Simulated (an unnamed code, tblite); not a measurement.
# NiCl2: which spin state is lowest, part 2 of 3

Aim: set other spin states of NiCl2 against its triplet, on many levels of theory.

unnamed code, Gaussian basis; as each input shows. Earlier steps stand in the parts before.

**15. Singlet, CAM-B3LYP-D4/def2-TZVP**

The input, in.yaml:

```yaml
crystal:
  periodic: [false, false, false]
  atoms:
    - {symbol: Ni, position_ang: [-0.000003, -0.000002, -0.000000]}
    - {symbol: Cl, position_ang: [-0.016034, -0.020128, 2.041242]}
    - {symbol: Cl, position_ang: [0.016037, 0.020129, -2.041242]}
basis:
  gaussian: {orbitals: def2-TZVP, initial_orbitals: start.molden}
hamiltonian: {xc: {name: CAM-B3LYP}, dispersion: d4}
scf: {omitted_lower_state_checks: [starts]}
output: {orbitals: {seedname: orbitals}}
```

The run is started by

```console
$ dft run in.yaml --threads 2 --pin off --events-out ev --progress --plain --max-ram 4352MiB
```

What it wrote, shortened:

```text
Functional definition: CAM-B3LYP
  name "CAM-B3LYP"
  cite "Yanai, Tew & Handy, Chem. Phys. Lett. 393, 51 (2004) doi:10.1016/j.cplett.2004.06.011"
  cite "Iikura, Tsuneda, Yanai & Hirao, J. Chem. Phys. 115, 3540 (2001) doi:10.1063/1.1383587"
  cite "Becke, Phys. Rev. A 38, 3098 (1988) doi:10.1103/PhysRevA.38.3098"
  cite "Lee, Yang & Parr, Phys. Rev. B 37, 785 (1988) doi:10.1103/PhysRevB.37.785"
[...]
1038 factors; their error is unknown
165 factors; integrals over basis functions are off by at most 1.2e-4 eV
[...]
mean field -66093.87871702 eV, -2428.9052428104 hartree, gradient 6.6e-6 eV, S^2 0.000000; 0 other end points of the search recorded, 0 dependent functions left out
reference -66093.87883070 eV, -2428.9052469880 hartree; 31, 31 occupied and 88, 88 virtual orbitals, 1038 factors
Total energy: -66093.94412800 eV, -2428.9076466197 hartree
Checks for a lower state left out: starts
```

Run time: 15 s. Hardware: 2 threads of AMD EPYC 7R43, shared host.

Report: HOMO -9.93 eV, LUMO -4.89 eV.

**16. Singlet, LC-ωPBE/def2-TZVP**

in.yaml: that of step 15 with these lines changed.

```diff
@@ -8,3 +8,3 @@
   gaussian: {orbitals: def2-TZVP, initial_orbitals: start.molden}
-hamiltonian: {xc: {name: CAM-B3LYP}, dispersion: d4}
+hamiltonian: {xc: {name: LC-wPBE}}
 scf: {omitted_lower_state_checks: [starts]}
```

Same command.

What it wrote, shortened:

```text
Functional definition: LC-wPBE
  name "LC-wPBE"
  cite "Vydrov & Scuseria, J. Chem. Phys. 125, 234109 (2006) doi:10.1063/1.2409292"
  cite "Heyd & Scuseria, J. Chem. Phys. 120, 7274 (2004) doi:10.1063/1.1668634"
  cite "Ernzerhof & Perdew, J. Chem. Phys. 109, 3313 (1998) doi:10.1063/1.476928"
  cite "Perdew, Burke & Ernzerhof, Phys. Rev. Lett. 77, 3865 (1996) doi:10.1103/PhysRevLett.77.3865"
  parent pbe
[...]
959 factors; their error is unknown
192 factors; integrals over basis functions are off by at most 4.6e-4 eV
[...]
mean field -66078.09039273 eV, -2428.3250325946 hartree, gradient 9.5e-6 eV, S^2 0.000000; 0 other end points of the search recorded, 0 dependent functions left out
reference -66078.09039274 eV, -2428.3250325949 hartree; 31, 31 occupied and 88, 88 virtual orbitals, 959 factors
Total energy: -66078.09039274 eV, -2428.3250325949 hartree
Checks for a lower state left out: starts
```

Run time: 12 s. Hardware: 2 threads of AMD EPYC 7R43, shared host.

HOMO -11.25 eV, LUMO -3.97 eV.

**17. Singlet, LDA/def2-TZVP**

in.yaml: that of step 16 with these lines changed.

```diff
@@ -8,3 +8,3 @@
   gaussian: {orbitals: def2-TZVP, initial_orbitals: start.molden}
-hamiltonian: {xc: {name: LC-wPBE}}
+hamiltonian: {xc: lda}
 scf: {omitted_lower_state_checks: [starts]}
```

The command is unchanged.

What it wrote, shortened:

```text
Functional definition: SPW92
  name "SPW92"
  cite "Dirac, Proc. Camb. Phil. Soc. 26, 376 (1930) doi:10.1017/S0305004100016108"
  cite "Slater, Phys. Rev. 81, 385 (1951) doi:10.1103/PhysRev.81.385"
  cite "Perdew & Wang, Phys. Rev. B 45, 13244 (1992) doi:10.1103/PhysRevB.45.13244"
[...]
959 factors; their error is unknown
[...]
mean field -65938.32239595 eV, -2423.1886534510 hartree, gradient 7.1e-7 eV, S^2 0.000000; 0 other end points of the search recorded, 0 dependent functions left out
reference -65938.32243139 eV, -2423.1886547535 hartree; 31, 31 occupied and 88, 88 virtual orbitals, 959 factors
Total energy: -65938.32243139 eV, -2423.1886547535 hartree
Checks for a lower state left out: starts
```

Run time: 3.6 s. Hardware: 2 threads of AMD EPYC 7R43, shared host.

Report: HOMO -6.29 eV, LUMO -7.34 eV. Doubts: an empty level lies below a filled one.

**18. Singlet, ωB97X-V/def2-TZVP**

in.yaml: that of step 17 with these lines changed.

```diff
@@ -8,3 +8,3 @@
   gaussian: {orbitals: def2-TZVP, initial_orbitals: start.molden}
-hamiltonian: {xc: lda}
+hamiltonian: {xc: {name: wB97X-V}}
 scf: {omitted_lower_state_checks: [starts]}
```

Launched as before.

What it wrote, shortened:

```text
Functional definition: wB97X-V
  name "wB97X-V"
  cite "Mardirossian & Head-Gordon, Phys. Chem. Chem. Phys. 16, 9904 (2014) doi:10.1039/C3CP54374A"
  cite "Becke, J. Chem. Phys. 107, 8554 (1997) doi:10.1063/1.475007"
  cite "Vydrov & Van Voorhis, J. Chem. Phys. 133, 244103 (2010) doi:10.1063/1.3521275"
[...]
      + integral(e_c_pw_opposite_spin*poly(b97_u_opposite, cos0, cos1)) + vv10(b, c)
[...]
1038 factors; their error is unknown
153 factors; integrals over basis functions are off by at most 5.4e-5 eV
[...]
mean field -66082.47078023 eV, -2428.4860088659 hartree, gradient 9.2e-6 eV, S^2 0.000000; 0 other end points of the search recorded, 0 dependent functions left out
reference -66082.47077863 eV, -2428.4860088072 hartree; 31, 31 occupied and 88, 88 virtual orbitals, 1038 factors
Total energy: -66082.47077863 eV, -2428.4860088072 hartree
Checks for a lower state left out: starts
```

Wall time 40 s (2 threads of AMD EPYC 7R43, shared host).

From the report: HOMO -10.98 eV, LUMO -3.83 eV.

**19. Singlet, HF/def2-TZVP**

in.yaml: that of step 18 with these lines changed.

```diff
@@ -8,3 +8,3 @@
   gaussian: {orbitals: def2-TZVP, initial_orbitals: start.molden}
-hamiltonian: {xc: {name: wB97X-V}}
+hamiltonian: {xc: hf}
 scf: {omitted_lower_state_checks: [starts]}
```

The command is unchanged.

What it wrote, shortened:

```text
Functional definition: HF
  name "HF"
  cite "Fock, Z. Phys. 61, 126 (1930) doi:10.1007/BF01340294"
  parent pbe
[...]
1263 factors; their error is unknown
[...]
mean field -66012.06777032 eV, -2425.8987459728 hartree, gradient 4.0e-6 eV, S^2 0.000000; 0 other end points of the search recorded, 0 dependent functions left out
reference -66012.06777032 eV, -2425.8987459728 hartree; 31, 31 occupied and 88, 88 virtual orbitals, 1263 factors
Total energy: -66012.06777032 eV, -2425.8987459728 hartree
Checks for a lower state left out: starts
```

Run time: 4 s. Hardware: 2 threads of AMD EPYC 7R43, shared host.

HOMO -12.13 eV, LUMO -0.17 eV.

**20. Singlet, B2PLYP/def2-TZVP**

in.yaml: that of step 19 with these lines changed.

```diff
@@ -8,4 +8,3 @@
   gaussian: {orbitals: def2-TZVP, initial_orbitals: start.molden}
-hamiltonian: {xc: hf}
+hamiltonian: {xc: {name: B2PLYP}}
 scf: {omitted_lower_state_checks: [starts]}
-output: {orbitals: {seedname: orbitals}}
```

Same command.

What it wrote, shortened:

```text
Functional definition: B2PLYP
  name "B2PLYP"
  cite "Grimme, J. Chem. Phys. 124, 034108 (2006) doi:10.1063/1.2148954"
  cite "Becke, Phys. Rev. A 38, 3098 (1988) doi:10.1103/PhysRevA.38.3098"
  cite "Lee, Yang & Parr, Phys. Rev. B 37, 785 (1988) doi:10.1103/PhysRevB.37.785"
[...]
860 factors; integrals over basis functions are off by at most 1.1e-3 eV
[...]
15 core orbitals not correlated: weight in the atoms' cores, before any rotation towards them, 1.000 or more for the frozen orbitals, at most 0.000 for the correlated occupied ones
reference -66068.63099139 eV, -2427.9774060072 hartree; 16, 16 occupied and 88, 88 virtual orbitals, 860 factors
second order -31.87767075 eV of doubles, -0.00000000 eV of singles
Total energy: -66077.23796250 eV, -2428.2937063612 hartree
Checks for a lower state left out: starts
```

Run time: 6.5 s. Hardware: 2 threads of AMD EPYC 7R43, shared host.

 Doubts: restricted state is unstable towards broken spin symmetry.

**21. Singlet, r2SCANh-D4/def2-TZVP**

in.yaml: that of step 20 with these lines changed.

```diff
@@ -8,3 +8,4 @@
   gaussian: {orbitals: def2-TZVP, initial_orbitals: start.molden}
-hamiltonian: {xc: {name: B2PLYP}}
+hamiltonian: {xc: {name: r2SCANh}, dispersion: d4}
 scf: {omitted_lower_state_checks: [starts]}
+output: {orbitals: {seedname: orbitals}}
```

Launched as before.

What it wrote, shortened:

```text
Functional definition: r2SCANh
  name "r2SCANh"
  cite "Bursch, Neugebauer, Ehlert & Grimme, J. Chem. Phys. 156, 134105 (2022) doi:10.1063/5.0086040"
  cite "Furness, Kaplan, Ning, Perdew & Sun, J. Phys. Chem. Lett. 11, 8208 (2020) doi:10.1021/acs.jpclett.0c02405"
  cite "Furness, Kaplan, Ning, Perdew & Sun, J. Phys. Chem. Lett. 11, 9248 (2020) doi:10.1021/acs.jpclett.0c03077"
  parent r2scan
[...]
986 factors; their error is unknown
[...]
mean field -66088.01877898 eV, -2428.6898940593 hartree, gradient 1.8e-8 eV, S^2 0.000000; 0 other end points of the search recorded, 0 dependent functions left out
reference -66088.01878836 eV, -2428.6898944043 hartree; 31, 31 occupied and 88, 88 virtual orbitals, 986 factors
Total energy: -66088.03635824 eV, -2428.6905400853 hartree
Checks for a lower state left out: starts
```

Run time: 70 s. Hardware: 2 threads of AMD EPYC 7R43, shared host.

From the report: HOMO -7.51 eV, LUMO -6.64 eV.

**22. Singlet, B3LYP-D4/def2-TZVP**

in.yaml: that of step 21 with these lines changed.

```diff
@@ -8,3 +8,3 @@
   gaussian: {orbitals: def2-TZVP, initial_orbitals: start.molden}
-hamiltonian: {xc: {name: r2SCANh}, dispersion: d4}
+hamiltonian: {xc: {name: B3LYP}, dispersion: d4}
 scf: {omitted_lower_state_checks: [starts]}
```

Launched as before.

What it wrote, shortened:

```text
Functional definition: B3LYP
  name "B3LYP"
  cite "Stephens, Devlin, Chabalowski & Frisch, J. Phys. Chem. 98, 11623 (1994) doi:10.1021/j100096a001"
  cite "Becke, Phys. Rev. A 38, 3098 (1988) doi:10.1103/PhysRevA.38.3098"
  cite "Lee, Yang & Parr, Phys. Rev. B 37, 785 (1988) doi:10.1103/PhysRevB.37.785"
  cite "Vosko, Wilk & Nusair, Can. J. Phys. 58, 1200 (1980) doi:10.1139/p80-159"
[...]
1038 factors; their error is unknown
[...]
mean field -66092.76183911 eV, -2428.8641983042 hartree, gradient 8.0e-6 eV, S^2 0.000000; 0 other end points of the search recorded, 0 dependent functions left out
reference -66092.76207222 eV, -2428.8642068708 hartree; 31, 31 occupied and 88, 88 virtual orbitals, 1038 factors
Total energy: -66092.88171298 eV, -2428.8686035878 hartree
Checks for a lower state left out: starts
```

Run time: 13 s. Hardware: 2 threads of AMD EPYC 7R43, shared host.

Report: HOMO -8.07 eV, LUMO -6.20 eV.

**23. Singlet, B97M-V/def2-TZVP**

in.yaml: that of step 22 with these lines changed.

```diff
@@ -8,3 +8,3 @@
   gaussian: {orbitals: def2-TZVP, initial_orbitals: start.molden}
-hamiltonian: {xc: {name: B3LYP}, dispersion: d4}
+hamiltonian: {xc: {name: B97M-V}}
 scf: {omitted_lower_state_checks: [starts]}
```

Same command.

What it wrote, shortened:

```text
Functional definition: B97M-V
  name "B97M-V"
  cite "Mardirossian & Head-Gordon, J. Chem. Phys. 142, 074111 (2015) doi:10.1063/1.4907719"
  cite "Becke, J. Chem. Phys. 107, 8554 (1997) doi:10.1063/1.475007"
  cite "Vydrov & Van Voorhis, J. Chem. Phys. 133, 244103 (2010) doi:10.1063/1.3521275"
  # Of w^i u^j: cxij and so on, Table III.
[...]
  gx(w, u) = cx00 + cx01*u + cx02*u^2 + (cx10 + cx11*u)*w
[...]
      + integral(e_c_pw_mod_opposite_spin*gos(b97_w_opposite, b97_u_opposite)) + vv10(b, c)
[...]
959 factors; their error is unknown
[...]
mean field -66075.63608008 eV, -2428.2348382683 hartree, gradient 4.8e-6 eV, S^2 0.000000; 0 other end points of the search recorded, 0 dependent functions left out
reference -66075.63613096 eV, -2428.2348401381 hartree; 31, 31 occupied and 88, 88 virtual orbitals, 959 factors
Total energy: -66075.63613096 eV, -2428.2348401381 hartree
Checks for a lower state left out: starts
```

Wall time 35 s (2 threads of AMD EPYC 7R43, shared host).

From the report: HOMO -6.76 eV, LUMO -6.96 eV. Doubts: an empty level lies below a filled one.

**24. Singlet, PBE+5HF/def2-TZVP**

in.yaml: that of step 23 with these lines changed.

```diff
@@ -8,3 +8,3 @@
   gaussian: {orbitals: def2-TZVP, initial_orbitals: start.molden}
-hamiltonian: {xc: {name: B97M-V}}
+hamiltonian: {xc: {text: "exchange = 0.95*pbe_x + 0.05*exact_x\ncorrelation = pbe_c"}}
 scf: {omitted_lower_state_checks: [starts]}
```

Launched as before.

What it wrote, shortened:

```text
Functional definition: unnamed
[...]
959 factors; their error is unknown
[...]
mean field -66074.81937012 eV, -2428.2048247309 hartree, gradient 1.8e-6 eV, S^2 0.000000; 0 other end points of the search recorded, 0 dependent functions left out
reference -66074.81940555 eV, -2428.2048260328 hartree; 31, 31 occupied and 88, 88 virtual orbitals, 959 factors
Total energy: -66074.81940555 eV, -2428.2048260328 hartree
Checks for a lower state left out: starts
```

It took 10 s on 2 threads of AMD EPYC 7R43, shared host.

HOMO -6.61 eV, LUMO -6.87 eV. Doubts: an empty level lies below a filled one.

**25. Singlet, PBE+10HF/def2-TZVP**

in.yaml: that of step 24 with these lines changed.

```diff
@@ -8,3 +8,3 @@
   gaussian: {orbitals: def2-TZVP, initial_orbitals: start.molden}
-hamiltonian: {xc: {text: "exchange = 0.95*pbe_x + 0.05*exact_x\ncorrelation = pbe_c"}}
+hamiltonian: {xc: {text: "exchange = 0.90*pbe_x + 0.10*exact_x\ncorrelation = pbe_c"}}
 scf: {omitted_lower_state_checks: [starts]}
```

Same command.

What it wrote, shortened:

```text
Functional definition: unnamed
[...]
986 factors; their error is unknown
[...]
mean field -66075.02092411 eV, -2428.2122317032 hartree, gradient 2.3e-6 eV, S^2 0.000000; 0 other end points of the search recorded, 0 dependent functions left out
reference -66075.02095753 eV, -2428.2122329316 hartree; 31, 31 occupied and 88, 88 virtual orbitals, 986 factors
Total energy: -66075.02095753 eV, -2428.2122329316 hartree
Checks for a lower state left out: starts
```

Wall time 12 s (2 threads of AMD EPYC 7R43, shared host).

From the report: HOMO -7.08 eV, LUMO -6.66 eV.

**26. Singlet, PBE+15HF/def2-TZVP**

in.yaml: that of step 25 with these lines changed.

```diff
@@ -8,3 +8,3 @@
   gaussian: {orbitals: def2-TZVP, initial_orbitals: start.molden}
-hamiltonian: {xc: {text: "exchange = 0.90*pbe_x + 0.10*exact_x\ncorrelation = pbe_c"}}
+hamiltonian: {xc: {text: "exchange = 0.85*pbe_x + 0.15*exact_x\ncorrelation = pbe_c"}}
 scf: {omitted_lower_state_checks: [starts]}
```

The command is unchanged.

What it wrote, shortened:

```text
Functional definition: unnamed
[...]
1038 factors; their error is unknown
[...]
mean field -66075.24893011 eV, -2428.2206107691 hartree, gradient 9.9e-6 eV, S^2 0.000000; 0 other end points of the search recorded, 0 dependent functions left out
reference -66075.24896158 eV, -2428.2206119256 hartree; 31, 31 occupied and 88, 88 virtual orbitals, 1038 factors
Total energy: -66075.24896158 eV, -2428.2206119256 hartree
Checks for a lower state left out: starts
```

It took 13 s on 2 threads of AMD EPYC 7R43, shared host.

HOMO -7.56 eV, LUMO -6.44 eV.

**27. Singlet, PBE+35HF/def2-TZVP**

in.yaml: that of step 26 with these lines changed.

```diff
@@ -8,3 +8,3 @@
   gaussian: {orbitals: def2-TZVP, initial_orbitals: start.molden}
-hamiltonian: {xc: {text: "exchange = 0.85*pbe_x + 0.15*exact_x\ncorrelation = pbe_c"}}
+hamiltonian: {xc: {text: "exchange = 0.65*pbe_x + 0.35*exact_x\ncorrelation = pbe_c"}}
 scf: {omitted_lower_state_checks: [starts]}
```

Launched as before.

What it wrote, shortened:

```text
Functional definition: unnamed
[...]
1120 factors; their error is unknown
[...]
mean field -66076.55655244 eV, -2428.2686650035 hartree, gradient 8.5e-6 eV, S^2 0.000000; 0 other end points of the search recorded, 0 dependent functions left out
reference -66076.55657493 eV, -2428.2686658299 hartree; 31, 31 occupied and 88, 88 virtual orbitals, 1120 factors
Total energy: -66076.55657493 eV, -2428.2686658299 hartree
Checks for a lower state left out: starts
```

It took 13 s on 2 threads of AMD EPYC 7R43, shared host.

Report: HOMO -9.21 eV, LUMO -5.46 eV.

**28. Singlet, PBE+50HF/def2-TZVP**

in.yaml: that of step 27 with these lines changed.

```diff
@@ -8,3 +8,3 @@
   gaussian: {orbitals: def2-TZVP, initial_orbitals: start.molden}
-hamiltonian: {xc: {text: "exchange = 0.65*pbe_x + 0.35*exact_x\ncorrelation = pbe_c"}}
+hamiltonian: {xc: {text: "exchange = 0.50*pbe_x + 0.50*exact_x\ncorrelation = pbe_c"}}
 scf: {omitted_lower_state_checks: [starts]}
```

The command is unchanged.

What it wrote, shortened:

```text
Functional definition: unnamed
[...]
1144 factors; their error is unknown
[...]
mean field -66077.96134983 eV, -2428.3202903553 hartree, gradient 4.0e-7 eV, S^2 0.000000; 0 other end points of the search recorded, 0 dependent functions left out
reference -66077.96136603 eV, -2428.3202909507 hartree; 31, 31 occupied and 88, 88 virtual orbitals, 1144 factors
Total energy: -66077.96136603 eV, -2428.3202909507 hartree
Checks for a lower state left out: starts
```

Wall time 6 s (2 threads of AMD EPYC 7R43, shared host).

From the report: HOMO -10.14 eV, LUMO -4.49 eV.

(Continued in part 3 of 3.)
